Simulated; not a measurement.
According to plane-wave PAW PBEsol, AlFe in the CsCl type structure (Pm-3m) relaxes to a = 2.845 Å. Against the elements it lies at -346 meV/atom, with no fitted shifts.

Electronic character: metallic (no gap). The magnetic state found is ferromagnetic. The net moment is 0.33 μB per atom.

The bulk modulus is 190 GPa. The elastic constants imply a Debye temperature near 620 K.

Measured, for comparison: a (Å) 2.910 [room temperature; as given in Yibo Liu, Huizi Liu, Changzeng Fan et al., IUCrData (2023), doi:10.1107/s2414314623010659] against 2.845; B₀ (GPa) 152 [room temperature; as given in arXiv:1910.09660] against 190; ΔH_f (eV/atom) -0.26 [room temperature; 298 K; as given in Amanda Wang, Ryan Kingsbury, Matthew McDermott et al., Scientific Reports (2021), doi:10.1038/s41598-021-94550-5] against -0.35. The calculation is for a static lattice.

The cell was relaxed with PBEsol under the symmetry of its start. Magnetic state: ferromagnetic, chosen from 4 collinear starts compared on coarse meshes (ties went to the first, and starts can fall back to one state), not a proven ground state. As this level gives no gap, shear constants depend on the k-mesh and smearing (Fermi–Dirac, 0.1 eV here). The references are the lowest solids computed at this level, not always the standard phases.

Potentials: the later of the program's two PAW sets.
